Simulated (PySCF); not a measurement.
PySCF input (M06-L/def2-TZVPD):

```python
from pyscf import gto, scf, dft

mol = gto.M(
    atom='''
    N     0.00000000    0.00000000   -0.00000000
    H    -0.66921757   -0.87421575    0.00485129
    H    -0.42113606    1.01593440    0.05148382
    H     1.09035363   -0.14171865   -0.05633511
    ''',
    basis='def2-tzvpd',
    charge=0,
    spin=2,
    verbose=4,
)

mf = dft.UKS(mol, xc='m06l').density_fit(auxbasis='def2-universal-jkfit')
mf.grids.level = 4
mf.conv_tol = 1e-9
mf.max_cycle = 100
mf.max_memory = 1500
mf.kernel()
if not mf.converged:
    mf = mf.newton()
    mf.kernel(mf.make_rdm1())
for _ in range(2):
    mo, _, stable, _ = mf.stability(return_status=True)
    if stable:
        break
    mf.kernel(mf.make_rdm1(mo, mf.mo_occ))
mf.analyze()
```

Output:

```
PySCF version 2.14.0

[INPUT] verbose = 4
[INPUT] num. atoms = 4
[INPUT] num. electrons = 10
[INPUT] charge = 0
[INPUT] spin (= nelec alpha-beta = 2S) = 2
[INPUT] symmetry False subgroup None
[INPUT] Mole.unit = angstrom
[INPUT] Symbol           X                Y                Z      unit          X                Y                Z       unit  Magmom
[INPUT]  1 N      0.000000000000   0.000000000000   0.000000000000 AA    0.000000000000   0.000000000000   0.000000000000 Bohr   0.0
[INPUT]  2 H     -0.669217570000  -0.874215750000   0.004851290000 AA   -1.264637925047  -1.652028341281   0.009167609451 Bohr   0.0
[INPUT]  3 H     -0.421136060000   1.015934400000   0.051483820000 AA   -0.795831814578   1.919837776524   0.097290319646 Bohr   0.0
[INPUT]  4 H      1.090353630000  -0.141718650000  -0.056335110000 AA    2.060469739625  -0.267809435243  -0.106457929097 Bohr   0.0

nuclear repulsion = 10.9261046077488
number of shells = 28
number of NR pGTOs = 85
number of NR cGTOs = 64
basis = def2-tzvpd
ecp = {}

******** <class 'pyscf.df.df_jk.DFUKS'> ********
method = DFUKS
initial guess = minao
damping factor = 0
level_shift factor = 0
DIIS = <class 'pyscf.scf.diis.CDIIS'>
diis_start_cycle = 1
diis_space = 8
diis_damp = 0
SCF conv_tol = 1e-09
SCF conv_tol_grad = None
SCF max_cycles = 100
direct_scf = False
number electrons alpha = 6  beta = 4
XC library pyscf.dft.libxc version 7.1.2
    S. Lehtola, C. Steigemann, M. J. T. Oliveira, and M. A. L. Marques,  SoftwareX 7, 1–5 (2018)
XC functionals = m06l
    Y. Zhao and D. G. Truhlar,  J. Chem. Phys. 125, 194101 (2006)
    Y. Zhao and D. G. Truhlar,  J. Chem. Phys. 125, 194101 (2006)
    Y. Zhao and D. G. Truhlar,  Theor. Chem. Acc. 120, 215 (2008)
radial grids:
    Treutler-Ahlrichs [JCP 102, 346 (1995); DOI:10.1063/1.469408] (M4) radial grids

becke partition: Becke, JCP 88, 2547 (1988); DOI:10.1063/1.454033
pruning grids: <function nwchem_prune>
grids dens level: 4
symmetrized grids: False
atomic radii adjust function: <function treutler_atomic_radii_adjust>
small_rho_cutoff = 0
Set gradient conv threshold to 3.16228e-05
tot grids = 75000
init E= -56.3210534506687
  alpha nocc = 6  HOMO = -0.0205712959740438  LUMO = 0.0688913881579215
  beta  nocc = 4  HOMO = -0.47659640359387  LUMO = -0.273519664482684

WARN: HOMO -0.0205712959740438 >= LUMO -0.273519664482684

cycle= 1 E= -56.3520739587221  delta_E= -0.031  |g|= 0.134  |ddm|= 13.5
[...]
WARN: HOMO -0.0882546347366002 >= LUMO -0.212852365131639

Extra cycle  E= -56.3613461073654  delta_E= -4.18e-12  |g|= 1.01e-06  |ddm|= 0.000121
converged SCF energy = -56.3613461073654  <S^2> = 2.0042133  2S+1 = 3.0028076
uhf_internal: lowest eigs of H = [0.09419951 0.1666764  0.2062526 ]
<class 'pyscf.df.df_jk.DFUKS'> wavefunction is stable in the internal stability analysis
**** SCF Summaries ****
Total Energy =                         -56.361346107365392
Nuclear Repulsion Energy =              10.926104607748757
One-electron Energy =                  -96.545665203216402
Two-electron Energy =                   29.258214488102247
Two-electron Coulomb Energy =           37.072777942028686
DFT Exchange-Correlation Energy =       -7.814563453926441
HOMO-LUMO gap [eV] =                    -3.390476938995274
**** MO energy ****
                             alpha | beta                alpha | beta
MO #1   energy= -14.3220659769649  | -14.2964756728513  occ= 1 | 1
MO #2   energy= -0.925787193752576 | -0.840664266703676 occ= 1 | 1
MO #3   energy= -0.535103898914148 | -0.502762319480024 occ= 1 | 1
MO #4   energy= -0.535103137324128 | -0.502755011997843 occ= 1 | 1
MO #5   energy= -0.386719201846276 | -0.212852365131639 occ= 1 | 0
MO #6   energy= -0.0882546347366002 | -0.0113904099420523 occ= 1 | 0
MO #7   energy= 0.000282603333689379 | 0.0734066420387466 occ= 0 | 0
MO #8   energy= 0.000284480854421294 | 0.0734508393350236 occ= 0 | 0
MO #9   energy= 0.0740433634538045 | 0.179568115976987  occ= 0 | 0
MO #10  energy= 0.0740446686290356 | 0.179573908263049  occ= 0 | 0
MO #11  energy= 0.100710795772638  | 0.209659782902496  occ= 0 | 0
MO #12  energy= 0.119373970157276  | 0.239811013998793  occ= 0 | 0
MO #13  energy= 0.140463223455065  | 0.243248427392395  occ= 0 | 0
MO #14  energy= 0.14046533754086   | 0.243252326034282  occ= 0 | 0
MO #15  energy= 0.207304178619351  | 0.417628837281828  occ= 0 | 0
MO #16  energy= 0.22632175629971   | 0.452285284164304  occ= 0 | 0
MO #17  energy= 0.226324268036253  | 0.485233120987069  occ= 0 | 0
MO #18  energy= 0.246981466607673  | 0.485280079861174  occ= 0 | 0
MO #19  energy= 0.351837993421609  | 0.502000709134514  occ= 0 | 0
MO #20  energy= 0.351839278890997  | 0.571784027888585  occ= 0 | 0
MO #21  energy= 0.372463101168679  | 0.57179418401282   occ= 0 | 0
MO #22  energy= 0.40523586009137   | 0.586744055462793  occ= 0 | 0
MO #23  energy= 0.405236785037183  | 0.586747129855169  occ= 0 | 0
MO #24  energy= 0.489556175076189  | 0.604147965404556  occ= 0 | 0
MO #25  energy= 0.524571246250286  | 0.65758749825067   occ= 0 | 0
MO #26  energy= 0.588012802258297  | 0.683592031019385  occ= 0 | 0
MO #27  energy= 0.588014869704985  | 0.683613721258696  occ= 0 | 0
MO #28  energy= 0.759094258121443  | 0.858594222141967  occ= 0 | 0
MO #29  energy= 0.856582246493274  | 0.926056346845687  occ= 0 | 0
MO #30  energy= 0.856583104977033  | 0.926059273309602  occ= 0 | 0
MO #31  energy= 1.16537868693589   | 1.16553335476727   occ= 0 | 0
MO #32  energy= 1.16538148179358   | 1.16562654413232   occ= 0 | 0
MO #33  energy= 1.26379891636517   | 1.26124397249463   occ= 0 | 0
MO #34  energy= 1.26380054199574   | 1.26130465079062   occ= 0 | 0
MO #35  energy= 1.31965502125763   | 1.37796490407759   occ= 0 | 0
MO #36  energy= 1.53803122467989   | 1.50303280402337   occ= 0 | 0
MO #37  energy= 1.66742387948675   | 1.62911022100354   occ= 0 | 0
MO #38  energy= 1.91841582265281   | 1.91679275892534   occ= 0 | 0
MO #39  energy= 1.91841980555068   | 1.91687832739668   occ= 0 | 0
MO #40  energy= 2.00238578847908   | 1.95667207271532   occ= 0 | 0
MO #41  energy= 2.00238735789561   | 1.9567378472858    occ= 0 | 0
MO #42  energy= 2.14813880624404   | 2.1155678328941    occ= 0 | 0
MO #43  energy= 2.22327646879783   | 2.32554162447046   occ= 0 | 0
MO #44  energy= 2.35875061833713   | 2.34044086010627   occ= 0 | 0
MO #45  energy= 2.35875342394322   | 2.34048887975289   occ= 0 | 0
MO #46  energy= 2.64003420008243   | 2.56088580055405   occ= 0 | 0
MO #47  energy= 2.64004589082296   | 2.56119441290478   occ= 0 | 0
MO #48  energy= 2.69828750261267   | 2.6605756428922    occ= 0 | 0
MO #49  energy= 2.9212926005714    | 2.9087225884372    occ= 0 | 0
MO #50  energy= 3.28319068288127   | 3.2768197227753    occ= 0 | 0
MO #51  energy= 3.28320619548646   | 3.27690573754136   occ= 0 | 0
MO #52  energy= 4.11536732621272   | 4.19357342351427   occ= 0 | 0
MO #53  energy= 4.11537501091679   | 4.19358471941198   occ= 0 | 0
MO #54  energy= 4.14770592636109   | 4.25524510347438   occ= 0 | 0
MO #55  energy= 4.4731202684431    | 4.50777206944731   occ= 0 | 0
MO #56  energy= 4.64250976997383   | 4.7582623080273    occ= 0 | 0
MO #57  energy= 4.6425384474502    | 4.75830805365733   occ= 0 | 0
MO #58  energy= 4.64574254428407   | 4.76690770443355   occ= 0 | 0
MO #59  energy= 4.77490798196305   | 4.7672715337627    occ= 0 | 0
MO #60  energy= 4.77491914921069   | 4.80686333826939   occ= 0 | 0
MO #61  energy= 5.09068678379886   | 5.02526905651108   occ= 0 | 0
MO #62  energy= 5.09070740254423   | 5.02567367473752   occ= 0 | 0
MO #63  energy= 5.71464618591776   | 5.41610173541098   occ= 0 | 0
MO #64  energy= 31.9775351826897   | 31.973680384392    occ= 0 | 0

To work with the spin densities directly, `use mulliken_meta_spin()` only printing them here.

 ** Mulliken spin pop alpha/beta on meta-lowdin orthogonal AOs **
 ** Mulliken Spin Density (per AO)  **
spin_pop of  0 N 1s       -0.00000
spin_pop of  0 N 2s        0.21517
spin_pop of  0 N 3s        0.00712
spin_pop of  0 N 4s        0.05555
spin_pop of  0 N 5s        0.05738
spin_pop of  0 N 6s        0.01565
spin_pop of  0 N 2px       0.01589
spin_pop of  0 N 2py       0.01460
spin_pop of  0 N 2pz       0.99424
spin_pop of  0 N 3px       0.00050
spin_pop of  0 N 3py       0.00050
spin_pop of  0 N 3pz       0.00071
spin_pop of  0 N 4px       0.00001
spin_pop of  0 N 4py       0.00001
spin_pop of  0 N 4pz       0.00002
spin_pop of  0 N 3dxy      0.00024
spin_pop of  0 N 3dyz     -0.00001
spin_pop of  0 N 3dz^2    -0.00229
spin_pop of  0 N 3dxz     -0.00001
spin_pop of  0 N 3dx2-y2    0.00025
spin_pop of  0 N 4dxy     -0.00005
spin_pop of  0 N 4dyz      0.00000
spin_pop of  0 N 4dz^2     0.00027
spin_pop of  0 N 4dxz      0.00000
spin_pop of  0 N 4dx2-y2   -0.00005
spin_pop of  0 N 5dxy      0.00005
spin_pop of  0 N 5dyz      0.00001
spin_pop of  0 N 5dz^2     0.00506
spin_pop of  0 N 5dxz      0.00003
spin_pop of  0 N 5dx2-y2    0.00005
spin_pop of  0 N 4f-3      0.00027
spin_pop of  0 N 4f-2     -0.00000
spin_pop of  0 N 4f-1     -0.00023
spin_pop of  0 N 4f+0      0.00003
spin_pop of  0 N 4f+1     -0.00023
```
